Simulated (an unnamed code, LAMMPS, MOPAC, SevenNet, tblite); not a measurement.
**Polycrystal shear modulus of wurtzite CdS: levels of theory against measurement**

Reference value: 17.1 GPa (measured, temperature not stated, not corrected to a static lattice, Hill average of measured single-crystal constants; as tabulated in Oses et al. (2018), arXiv:1811.08464).

| level (code) | value (GPa) | cell (Å³/atom) |
|---|---|---|
| ionic model fan2014 (rigid ions, LAMMPS) | 15.5 | 24.49 |
| ionic model grunwald2012 (rigid ions, LAMMPS) | 17.0 | 24.71 |
| GFN1-xTB (tblite) | 9.38 | 27.19 |
| PM7 semi-empirical Hartree-Fock (MOPAC) | 29.4 | 25.81 |
| SevenNet-0 | 13.6 | 26.27 |
| LDA (unnamed code) | [?] | 23.85 |
| PBE (unnamed code) | 17.3 | 26.03 |
| PBEsol (unnamed code) | 17.3 | 24.71 |
| r²SCAN (unnamed code) | 16.9 | 25.40 |
| B3LYP (VWN-RPA form) (unnamed code) | [?] | 26.63 |
| PBE0 (unnamed code) | [?] | 25.44 |
| Hartree–Fock (unnamed code) | [?] | 27.52 |

Question: Complete the blanks.

Answer: 
- LDA (unnamed code), value (GPa): 18.2
- B3LYP (VWN-RPA form) (unnamed code), value (GPa): 19.3
- PBE0 (unnamed code), value (GPa): 18.7
- Hartree–Fock (unnamed code), value (GPa): 20.6

Differences against the reference: ionic model fan2014 -9.4 %, ionic model grunwald2012 -0.6 %, GFN1-xTB -45 %, PM7 semi-empirical Hartree-Fock (MOPAC) +72 %, SevenNet-0 -20 %, LDA +6.4 %, PBE +1.2 %, PBEsol +1.2 %, r²SCAN -1.2 %, B3LYP (VWN-RPA form) +12.9 %, PBE0 +9.4 %, Hartree–Fock +20 %.

The reference's temperature isn't stated, so close values are not ranked against it. Off by more than 25 %, or 35 % on the side where a correction would as a rule narrow the miss (bounds picked here): PM7 semi-empirical Hartree-Fock (MOPAC) (+72 %), GFN1-xTB (-45 %).

The reference isn't brought to a static lattice, while the calculations are for one, so the differences are not the levels' errors alone. A static lattice is as a rule stiffer than a warm one, by over a tenth in soft solids.  GFN1-xTB, PM7 semi-empirical Hartree-Fock (MOPAC): the method was fitted mainly to molecules. GFN1-xTB, PM7 semi-empirical Hartree-Fock (MOPAC): the run uses a supercell at the zone centre in place of a k mesh. Each level is taken at its own relaxed cell. Cutoffs and k meshes differ between the levels. The unnamed code's density-functional and Hartree–Fock values are scalar-relativistic unless marked +SOC, with PAW data made under PBE.

Empirical potentials (ionic model fan2014, ionic model grunwald2012) are fitted to chosen data: where that held the value shown, agreement is built in, and what lay outside the fit can be far off. Machine-learned potentials (SevenNet-0) are trained on DFT data: a solid inside that data is no test of them.

Differences are worked out from the printed values.
